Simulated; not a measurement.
**CH₂Li (doublet): one geometry, many settings at distance C1–H3 = 1.100 Å**

Aim: run CH₂Li (doublet) at one geometry under a spread of methods and options, and see what each costs and gives.

Method: the settings change from run to run; program: unnamed code, Gaussian basis.

40 further runs of the same task are left out: 22 for a known fault of the program, 17 that didn't finish, 1 set aside as unsound or not needed.

### 1 The system

The geometry derives from a PBE0/def2-TZVP stationary point (not a proven minimum). One bond is set to the value named and the two fragments are kept rigid.

4 atoms, charge 0, spin multiplicity 2.

Atoms are counted from 1 here; the program's logs count them from 0.

Bond lengths: C1–Li2 1.909 Å, C1–H3 1.100 Å, C1–H4 1.100 Å. Angles: Li2–C1–H3 127.2°, Li2–C1–H4 127.2°, H3–C1–H4 105.6°.

### 2 CCSD on ROHF/6-31G

File in.yaml:

```yaml
crystal:
  periodic: [false, false, false]
  atoms:
    - {symbol: C, position_ang: [0.000000, 0.000000, 0.568010]}
    - {symbol: Li, position_ang: [0.000000, 0.000000, -1.341005]}
    - {symbol: H, position_ang: [0.000000, 0.876160, 1.233065]}
    - {symbol: H, position_ang: [0.000000, -0.876160, 1.233065]}
basis:
  gaussian: {orbitals: 6-31G}
magnetization: {spin_polarized: false, initial_magnetization: 1}
correlation: {method: ccsd, electrons: all}
scf: {lower_state_search: off}
```

Run with:

```bash
$ dft run in.yaml --threads 1 --pin off --events-out ev --progress --plain --max-ram 2393MiB
```

Output:

```text
Functional definition: HF
  name "HF"
  cite "Fock, Z. Phys. 61, 126 (1930) doi:10.1007/BF01340294"
  parent pbe
  exchange = exact_x
  correlation = 0
these checks for a lower state are left out or cut short: stability, starts, cluster_reference, orbital_swaps, neighbouring_geometries, increment
317 factors; integrals over basis functions are off by at most 2.7e-4 eV
mean field evaluation 1: about -1261.0182 eV, gradient 1.8e1 eV
mean field evaluation 2: about -1261.0321 eV, gradient 1.8e1 eV
mean field evaluation 4: about -1261.8826 eV, gradient 6.8e0 eV
mean field evaluation 8: about -1262.0821 eV, gradient 4.8e-2 eV
mean field -1262.08151388 eV, -46.3806401655 hartree, gradient 4.6e-6 eV, S^2 0.750000; 0 other end points of the search recorded, 0 dependent functions left out
reference -1262.08151388 eV, -46.3806401655 hartree; 6, 5 occupied and 16, 17 virtual orbitals, 317 factors
second order -2.21435731 eV of doubles, -0.02779857 eV of singles
cycle   1  -2.53426863 eV  change   -2.9e-1 eV  update   5.1e-2
cycle   2  -2.67863449 eV  change   -1.4e-1 eV  update   2.3e-2
cycle   3  -2.70186312 eV  change   -2.3e-2 eV  update   1.1e-2
cycle   4  -2.70021291 eV  change    1.7e-3 eV  update   5.3e-3
cycle   5  -2.69952627 eV  change    6.9e-4 eV  update   2.5e-3
cycle   6  -2.70040207 eV  change   -8.8e-4 eV  update   1.2e-3
cycle   7  -2.70061541 eV  change   -2.1e-4 eV  update   6.5e-4
cycle   8  -2.70075378 eV  change   -1.4e-4 eV  update   3.3e-4
cycle   9  -2.70084048 eV  change   -8.7e-5 eV  update   1.7e-4
cycle  10  -2.70083398 eV  change    6.5e-6 eV  update   7.5e-5
cycle  11  -2.70084133 eV  change   -7.3e-6 eV  update   3.2e-5
cycle  12  -2.70083365 eV  change    7.7e-6 eV  update   1.2e-5
Total energy: -1264.78234753 eV, -46.4798939716 hartree
Checks for a lower state left out: stability, starts, cluster_reference, orbital_swaps, neighbouring_geometries, increment
```

Wall time 0.3 s (1 thread of Arm Neoverse V1, shared host).

From the report: correlation -2.7008 eV; T1 0.020; largest double amplitude 0.04.

### 3 CCSD on ROHF/6-31G

Edit in.yaml of step 2 so:

```diff
@@ -11,2 +11 @@
 correlation: {method: ccsd, electrons: all}
-scf: {lower_state_search: off}
```

The command is unchanged.

Output:

```text
Functional definition: HF
  name "HF"
  cite "Fock, Z. Phys. 61, 126 (1930) doi:10.1007/BF01340294"
  parent pbe
  exchange = exact_x
  correlation = 0
317 factors; integrals over basis functions are off by at most 2.7e-4 eV
mean field evaluation 1: about -1261.0182 eV, gradient 1.8e1 eV
mean field evaluation 2: about -1261.0321 eV, gradient 1.8e1 eV
mean field evaluation 4: about -1261.8826 eV, gradient 6.8e0 eV
mean field evaluation 8: about -1262.0821 eV, gradient 4.8e-2 eV
mean field evaluation 16: about -1262.0096 eV, gradient 2.4e0 eV
mean field evaluation 32: about -1259.8255 eV, gradient 1.8e-3 eV
mean field evaluation 64: about -1257.6087 eV, gradient 6.9e-3 eV
mean field -1262.08151388 eV, -46.3806401655 hartree, gradient 4.6e-6 eV, S^2 0.750000; 2 other end points of the search recorded, 0 dependent functions left out
mean field evaluation 96: about -1262.1363 eV, gradient 2.8e-4 eV
determinant -1262.08151388 eV, -46.3806401655 hartree, with singles and doubles -1264.78104013 eV, -46.4798459255 hartree
determinant -1259.82554165 eV, -46.2977347154 hartree, with singles and doubles -1262.22245999 eV, -46.3858198395 hartree
determinant -1259.21629052 eV, -46.2753451491 hartree, with singles and doubles -1262.09097214 eV, -46.3809877501 hartree
reference -1262.08151388 eV, -46.3806401655 hartree; 6, 5 occupied and 16, 17 virtual orbitals, 317 factors
second order -2.21435731 eV of doubles, -0.02779857 eV of singles
cycle   1  -2.70007652 eV  change   -5.5e-4 eV  update   1.2e-3
cycle   2  -2.70043085 eV  change   -3.5e-4 eV  update   9.4e-4
cycle   3  -2.70065355 eV  change   -2.2e-4 eV  update   5.7e-4
cycle   4  -2.70061990 eV  change    3.4e-5 eV  update   2.2e-4
cycle   5  -2.70077414 eV  change   -1.5e-4 eV  update   9.3e-5
cycle   6  -2.70087432 eV  change   -1.0e-4 eV  update   4.4e-5
cycle   7  -2.70084536 eV  change    2.9e-5 eV  update   1.9e-5
cycle   8  -2.70083057 eV  change    1.5e-5 eV  update   6.1e-6
cycle   9  -2.70082972 eV  change    8.5e-7 eV  update   2.1e-6
Total energy: -1264.78234360 eV, -46.4798938271 hartree
```

It took 0.48 s on 1 thread of Arm Neoverse V1, shared host.

From the report: correlation -2.7008 eV; T1 0.020; largest double amplitude 0.04.

### 4 BCCD(T) on UHF/def2-SVP

Edit in.yaml of step 3 so:

```diff
@@ -8,4 +8,4 @@
 basis:
-  gaussian: {orbitals: 6-31G}
-magnetization: {spin_polarized: false, initial_magnetization: 1}
-correlation: {method: ccsd, electrons: all}
+  gaussian: {orbitals: def2-SVP}
+magnetization: {spin_polarized: true, initial_magnetization: 1}
+correlation: {method: bccd_t, electrons: valence}
```

The command is unchanged.

Output:

```text
Functional definition: HF
  name "HF"
  cite "Fock, Z. Phys. 61, 126 (1930) doi:10.1007/BF01340294"
  parent pbe
  exchange = exact_x
  correlation = 0
383 factors; integrals over basis functions are off by at most 3.7e-4 eV
mean field evaluation 1: about -1260.1860 eV, gradient 1.6e1 eV
mean field evaluation 2: about -1260.1862 eV, gradient 1.6e1 eV
mean field evaluation 4: about -1261.6375 eV, gradient 1.0e0 eV
mean field evaluation 8: about -1261.6494 eV, gradient 1.4e-3 eV
mean field evaluation 16: about -1251.3299 eV, gradient 2.4e1 eV
mean field evaluation 32: about -1258.2249 eV, gradient 9.0e-1 eV
mean field evaluation 64: about -1260.0581 eV, gradient 2.5e0 eV
mean field evaluation 96: about -1256.4453 eV, gradient 1.0e-2 eV
mean field evaluation 128: about -1259.3517 eV, gradient 2.4e-2 eV
mean field evaluation 160: about -1258.2393 eV, gradient 7.6e-3 eV
mean field evaluation 192: about -1261.6494 eV, gradient 4.4e-3 eV
mean field evaluation 224: about -1259.0895 eV, gradient 2.3e0 eV
mean field -1261.64941540 eV, -46.3647608394 hartree, gradient 2.6e-6 eV, S^2 0.758470; 5 other end points of the search recorded, 0 dependent functions left out
determinant -1261.64941540 eV, -46.3647608394 hartree, with singles and doubles -1265.73034729 eV, -46.5147323201 hartree
determinant -1259.35172443 eV, -46.2803222536 hartree, with singles and doubles -1263.11485644 eV, -46.4186148043 hartree
determinant -1258.81758113 eV, -46.2606928493 hartree, with singles and doubles -1263.00734346 eV, -46.4146637752 hartree
determinant -1258.23932826 eV, -46.2394424484 hartree, with singles and doubles -1261.90277976 eV, -46.3740718079 hartree
1 core orbitals not correlated: weight in the atoms' cores, before any rotation towards them, 1.000 or more for the frozen orbitals, at most 0.000 for the correlated occupied ones
reference -1261.64941540 eV, -46.3647608394 hartree; 5, 4 occupied and 27, 28 virtual orbitals, 383 factors
second order -3.54763455 eV of doubles, -0.00000000 eV of singles
cycle   1  -4.07651190 eV  change    4.4e-3 eV  update   1.5e-3
cycle   2  -4.07614354 eV  change    3.7e-4 eV  update   6.9e-4
cycle   3  -4.07617516 eV  change   -3.2e-5 eV  update   4.0e-4
cycle   4  -4.07625509 eV  change   -8.0e-5 eV  update   2.3e-4
cycle   5  -4.07630173 eV  change   -4.7e-5 eV  update   1.1e-4
cycle   6  -4.07630644 eV  change   -4.7e-6 eV  update   3.8e-5
cycle   7  -4.07631764 eV  change   -1.1e-5 eV  update   1.4e-5
cycle   8  -4.07631561 eV  change    2.0e-6 eV  update   4.4e-6
perturbative correction -0.09371571 eV, -0.0034439888 hartree
Total energy: -1265.81944673 eV, -46.5180066639 hartree
```

It took 1.5 s on 1 thread of Arm Neoverse V1, shared host.

From the report: ⟨S²⟩ of the determinant 0.758 (pure doublet: 0.75); correlation -4.1700 eV; largest double amplitude 0.03.

### 5 FCI/STO-3G

Edit in.yaml of step 4 so:

```diff
@@ -8,4 +8,4 @@
 basis:
-  gaussian: {orbitals: def2-SVP}
-magnetization: {spin_polarized: true, initial_magnetization: 1}
-correlation: {method: bccd_t, electrons: valence}
+  gaussian: {orbitals: STO-3G}
+magnetization: {spin_polarized: false, initial_magnetization: 1}
+correlation: {method: fci, electrons: all}
```

Launched as before.

Output:

```text
Functional definition: HF
  name "HF"
  cite "Fock, Z. Phys. 61, 126 (1930) doi:10.1007/BF01340294"
  parent pbe
  exchange = exact_x
  correlation = 0
185 factors; integrals over basis functions are off by at most 2.4e-7 eV
mean field evaluation 1: about -1245.5459 eV, gradient 6.7e0 eV
mean field evaluation 2: about -1245.6257 eV, gradient 6.8e0 eV
mean field evaluation 4: about -1245.9788 eV, gradient 6.6e-1 eV
mean field evaluation 8: about -1245.9816 eV, gradient 1.2e-3 eV
mean field evaluation 16: about -1244.3083 eV, gradient 1.7e-3 eV
mean field evaluation 32: about -1244.3083 eV, gradient 7.6e-5 eV
mean field -1245.98158147 eV, -45.7889785622 hartree, gradient 2.4e-6 eV, S^2 0.750000; 3 other end points of the search recorded, 0 dependent functions left out
mean field evaluation 64: about -1246.0443 eV, gradient 1.4e0 eV
reference -1245.98158147 eV, -45.7889785622 hartree; 6, 5 occupied and 6, 7 virtual orbitals, 185 factors
state -1248.11299631 eV, -45.8673066131 hartree
Total energy: -1248.11299631 eV, -45.8673066131 hartree
```

Run time: 2.5 s. Hardware: 1 thread of Arm Neoverse V1, shared host.

From the report: 181,944 determinants, symmetry B1.

### 6 BCCD(T)/STO-3G

Edit in.yaml of step 5 so:

```diff
@@ -10,2 +10,3 @@
 magnetization: {spin_polarized: false, initial_magnetization: 1}
-correlation: {method: fci, electrons: all}
+hamiltonian: {xc: {name: r2SCAN}, pseudopotentials: {relativity: none}}
+correlation: {method: bccd_t, electrons: all}
```

Launched as before.

Output:

```text
Functional definition: r2SCAN
  name "r2SCAN"
  cite "Furness, Kaplan, Ning, Perdew & Sun, J. Phys. Chem. Lett. 11, 8208 (2020) doi:10.1021/acs.jpclett.0c02405"
  cite "Furness, Kaplan, Ning, Perdew & Sun, J. Phys. Chem. Lett. 11, 9248 (2020) doi:10.1021/acs.jpclett.0c03077"
  parent r2scan
  parameter k0 = 0.174
  parameter k1 = 0.065
  parameter a1 = 4.9479
  exchange = r2scan_x(k0 = k0, k1 = k1, a1 = a1)
  correlation = r2scan_c
149 factors; integrals over basis functions are off by at most 1.6e-3 eV
mean field evaluation 1: about -1253.8388 eV, gradient 9.6e0 eV
mean field evaluation 2: about -1253.8084 eV, gradient 9.5e0 eV
mean field evaluation 4: about -1254.0173 eV, gradient 5.8e0 eV
mean field evaluation 8: about -1254.2018 eV, gradient 4.1e-1 eV
mean field evaluation 16: about -1254.2026 eV, gradient 3.2e-5 eV
mean field -1254.20261288 eV, -46.0910958944 hartree, gradient 6.6e-7 eV, S^2 0.750000; 2 other end points of the search recorded, 0 dependent functions left out
mean field evaluation 32: about -1246.0588 eV, gradient 9.4e-1 eV
reference -1245.90591016 eV, -45.7861976932 hartree; 6, 5 occupied and 6, 7 virtual orbitals, 149 factors
second order -1.56275795 eV of doubles, -0.07448578 eV of singles
cycle   1  -1.94520944 eV  change   -3.1e-1 eV  update   6.0e-2
cycle   2  -2.09640712 eV  change   -1.5e-1 eV  update   2.5e-2
cycle   3  -2.14468577 eV  change   -4.8e-2 eV  update   1.4e-2
cycle   4  -2.14789096 eV  change   -3.2e-3 eV  update   7.9e-3
cycle   5  -2.14927153 eV  change   -1.4e-3 eV  update   4.0e-3
cycle   6  -2.15005088 eV  change   -7.8e-4 eV  update   2.0e-3
cycle   7  -2.14969206 eV  change    3.6e-4 eV  update   1.0e-3
cycle   8  -2.15015845 eV  change   -4.7e-4 eV  update   5.7e-4
cycle   9  -2.15013607 eV  change    2.2e-5 eV  update   3.4e-4
cycle  10  -2.15019791 eV  change   -6.2e-5 eV  update   1.8e-4
cycle  11  -2.15034035 eV  change   -1.4e-4 eV  update   8.5e-5
cycle  12  -2.15038601 eV  change   -4.6e-5 eV  update   2.8e-5
cycle  13  -2.15037593 eV  change    1.0e-5 eV  update   9.9e-6
cycle  14  -2.15037028 eV  change    5.7e-6 eV  update   3.2e-6
perturbative correction -0.03722290 eV, -0.0013679165 hartree
Total energy: -1248.09350334 eV, -45.8665902598 hartree
```

Run time: 1.7 s. Hardware: 1 thread of Arm Neoverse V1, shared host.

From the report: correlation -2.1876 eV; largest double amplitude 0.07.

### 7 CCSDT(Q)/B on UHF/def2-mTZVP

File in.yaml:

```yaml
crystal:
  periodic: [false, false, false]
  atoms:
    - {symbol: C, position_ang: [0.000000, 0.000000, 0.568010]}
    - {symbol: Li, position_ang: [0.000000, 0.000000, -1.341005]}
    - {symbol: H, position_ang: [0.000000, 0.876160, 1.233065]}
    - {symbol: H, position_ang: [0.000000, -0.876160, 1.233065]}
basis:
  gaussian: {orbitals: def2-mTZVP}
magnetization: {spin_polarized: true, initial_magnetization: 1}
correlation: {method: ccsdt_q_b, electrons: valence, diis_vectors: 2}
```

The command is unchanged.

Output:

```text
Functional definition: HF
  name "HF"
  cite "Fock, Z. Phys. 61, 126 (1930) doi:10.1007/BF01340294"
  parent pbe
  exchange = exact_x
  correlation = 0
576 factors; integrals over basis functions are off by at most 1.9e-7 eV
mean field evaluation 1: about -1261.2336 eV, gradient 1.7e1 eV
mean field evaluation 2: about -1261.2373 eV, gradient 1.7e1 eV
mean field evaluation 4: about -1262.8302 eV, gradient 1.1e0 eV
mean field evaluation 8: about -1262.8445 eV, gradient 1.5e-3 eV
mean field evaluation 16: about -1262.8445 eV, gradient 2.9e-6 eV
mean field evaluation 32: about -1260.5791 eV, gradient 3.9e-1 eV
mean field -1262.84450939 eV, -46.4086797334 hartree, gradient 2.9e-6 eV, S^2 0.759037; 3 other end points of the search recorded, 0 dependent functions left out
determinant -1262.84450939 eV, -46.4086797334 hartree, with singles and doubles -1267.07852013 eV, -46.5642767579 hartree
determinant -1260.58377356 eV, -46.3255992240 hartree, with singles and doubles -1264.49215640 eV, -46.4692296442 hartree
determinant -1260.08374639 eV, -46.3072235645 hartree, with singles and doubles -1263.69377185 eV, -46.4398895530 hartree
determinant -1259.43494479 eV, -46.2833805455 hartree, with singles and doubles -1263.24387745 eV, -46.4233562389 hartree
1 core orbitals not correlated: weight in the atoms' cores, before any rotation towards them, 1.000 or more for the frozen orbitals, at most 0.000 for the correlated occupied ones
reference -1262.84450939 eV, -46.4086797334 hartree; 5, 4 occupied and 27, 28 virtual orbitals, 576 factors
second order -3.68906635 eV of doubles, -0.00000000 eV of singles
cycle   1  -4.06417859 eV  change   -3.8e-1 eV  update   5.3e-2
cycle   2  -4.28893992 eV  change   -2.2e-1 eV  update   2.3e-2
cycle   3  -4.35644942 eV  change   -6.8e-2 eV  update   1.1e-2
cycle   4  -4.35747910 eV  change   -1.0e-3 eV  update   5.0e-3
cycle   5  -4.35954522 eV  change   -2.1e-3 eV  update   3.4e-3
cycle   6  -4.35670207 eV  change    2.8e-3 eV  update   2.0e-3
cycle   7  -4.35536093 eV  change    1.3e-3 eV  update   1.3e-3
cycle   8  -4.35452239 eV  change    8.4e-4 eV  update   9.0e-4
cycle   9  -4.35424005 eV  change    2.8e-4 eV  update   6.2e-4
cycle  10  -4.35421723 eV  change    2.3e-5 eV  update   4.1e-4
cycle  11  -4.35425586 eV  change   -3.9e-5 eV  update   2.6e-4
cycle  12  -4.35429750 eV  change   -4.2e-5 eV  update   1.6e-4
cycle  13  -4.35430076 eV  change   -3.3e-6 eV  update   1.1e-4
cycle  14  -4.35429492 eV  change    5.8e-6 eV  update   8.1e-5
cycle  15  -4.35428032 eV  change    1.5e-5 eV  update   6.2e-5
cycle  16  -4.35426333 eV  change    1.7e-5 eV  update   5.0e-5
cycle  17  -4.35424705 eV  change    1.6e-5 eV  update   4.0e-5
cycle  18  -4.35423642 eV  change    1.1e-5 eV  update   3.0e-5
cycle  19  -4.35422899 eV  change    7.4e-6 eV  update   2.2e-5
cycle  20  -4.35422680 eV  change    2.2e-6 eV  update   1.5e-5
cycle  21  -4.35422707 eV  change   -2.7e-7 eV  update   9.7e-6
cycle  22  -4.35422835 eV  change   -1.3e-6 eV  update   6.8e-6
cycle  23  -4.35422956 eV  change   -1.2e-6 eV  update   5.1e-6
cycle  24  -4.35423077 eV  change   -1.2e-6 eV  update   3.9e-6
cycle  25  -4.35423200 eV  change   -1.2e-6 eV  update   3.2e-6
cycle  26  -4.35423296 eV  change   -9.7e-7 eV  update   2.6e-6
cycle  27  -4.35423367 eV  change   -7.1e-7 eV  update   2.0e-6
cycle  28  -4.35423418 eV  change   -5.1e-7 eV  update   1.5e-6
cycle  29  -4.35423432 eV  change   -1.4e-7 eV  update   1.0e-6
perturbative correction -0.00271067 eV, -0.0000996151 hartree
Total energy: -1267.20145438 eV, -46.5687945084 hartree
```

Run time: 9.5 s. Hardware: 1 thread of Arm Neoverse V1, shared host.

From the report: ⟨S²⟩ of the determinant 0.759 (pure doublet: 0.75); correlation -4.3569 eV; T1 0.012; largest double amplitude 0.04.

### 8 The runs in one table

```
                              level  correlated  functions  energy (eV)    time
                 CCSD on ROHF/6-31G         all         22   -1264.7823   0.3 s
                 CCSD on ROHF/6-31G         all         22   -1264.7823  0.48 s
            BCCD(T) on UHF/def2-SVP     valence         33   -1265.8194   1.5 s
                         FCI/STO-3G         all         12   -1248.1130   2.5 s
BCCD(T)/STO-3G (on r2SCAN orbitals)         all         12   -1248.0935   1.7 s
       CCSDT(Q)/B on UHF/def2-mTZVP     valence         33   -1267.2015   9.5 s
```

### 9 What came out

| quantity | value |
| --- | --- |
| runs | 6 |
| quickest | CCSD on ROHF/6-31G, 0.3 s |
| slowest | CCSDT(Q)/B on UHF/def2-mTZVP, 9.5 s |

What this shows: Total energies in different bases, with other cores or another treatment of relativity can't be set against each other. CCSDT(Q)/B on UHF/def2-mTZVP took 32 times as long as CCSD on ROHF/6-31G; the jobs differ in more than the method.
